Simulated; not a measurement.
Species: acetic acid, C2H4O2, charge 0, multiplicity 1. SMILES: CC(=O)O
Geometry: optimised at B3LYP-D3(BJ)/def2-TZVP.

HF/3-21G beside other levels, property by property. Set-up: no spin-orbit coupling; non-relativistic; valence correlation only; no dispersion term unless named; atomisation electronic, to ground-state atoms; 6-31G* and kin with 6d, 5d where marked; open shells spin-unrestricted. Basis-set limits of correlation are two-point, X^-3; Hartree-Fock from the larger set. The bracket is a focal-point correction in the basis named. Ab initio and DFT rows: single points at B3LYP-D3(BJ) geometries, with unscaled harmonic terms from B3LYP/6-31G* at its own minima, enthalpies of formation by atomisation with measured atoms. A UHF reference is markedly spin-contaminated in at least one set, which strains HF and MP2.

Measured values: Active Thermochemical Tables 1.112 (ions: stationary electron), as tabulated in the package chemicals; G2/97 table in ASE (Curtiss et al.); G2/97 table in ASE (Curtiss et al.), the entry of HO doubted and unchecked; G2/97 table in ASE (Curtiss et al.); they hold spin-orbit and core effects, anharmonicity and other conformers. Coupled cluster is a level with limits of its own, used here on species with T1 under 0.025 (0.045 for open shells) and stable references: (a) RI-MP2/CBS(aug-cc-pVTZ,aug-cc-pVQZ)+[CCSD(T)-MP2]/aug-cc-pVTZ; (b) RI-MP2/CBS(cc-pVTZ,cc-pVQZ)+[CCSD(T)-MP2]/cc-pVTZ.

```tsv
property	HF/3-21G	HF/6-31G*	r2SCAN-D4/def2-TZVPD (unnamed code + dftd4)	B3LYP-D3(BJ)/def2-TZVPD (unnamed code + dftd3)	to compare with
enthalpy of formation at 298 K (kcal/mol)	198.9	143.8	-105.3	-100.9	-103.4 measured
C-O bond dissociation enthalpy at 298 K, to C[C]=O + [OH] (HO) (kcal/mol)	73.8	76.7	106.2	104.3	110.5 measured
C-H bond dissociation enthalpy at 298 K, to [CH2]C(=O)O + H atom (kcal/mol)	71.6	72.8	92.6	95.8	99.4 coupled cluster (b)
C-C bond dissociation enthalpy at 298 K, to O=[C]O + [CH3] (CH3) (kcal/mol)	72.8	72.1	88.6	90.5	95.7 coupled cluster (a)
atomisation energy (kcal/mol)	501.4	556.4	805.5	801.1	802.6 coupled cluster (a)
```

As the rows show:
- enthalpy of formation at 298 K: HF/3-21G lies 302.3 kcal/mol above the measured value.
- C-O bond dissociation enthalpy at 298 K, to C[C]=O + [OH] (HO): HF/3-21G lies 36.7 kcal/mol below the measured value.
- C-H bond dissociation enthalpy at 298 K, to [CH2]C(=O)O + H atom: HF/3-21G lies 27.8 kcal/mol below coupled cluster.
- C-C bond dissociation enthalpy at 298 K, to O=[C]O + [CH3] (CH3): HF/3-21G lies 22.9 kcal/mol below coupled cluster.
- atomisation energy: HF/3-21G lies 301.2 kcal/mol below coupled cluster.

The properties are those with a value to compare with, at most eight drawn at random. No case is left out for the size of its miss. Left out are saddle points of the reference geometry, anions that the best level run finds unbound, excited spin states, species near biochemistry, cases with under five habitual levels, runs that failed or whose electronic state is in doubt, and table entries that another table contradicts.
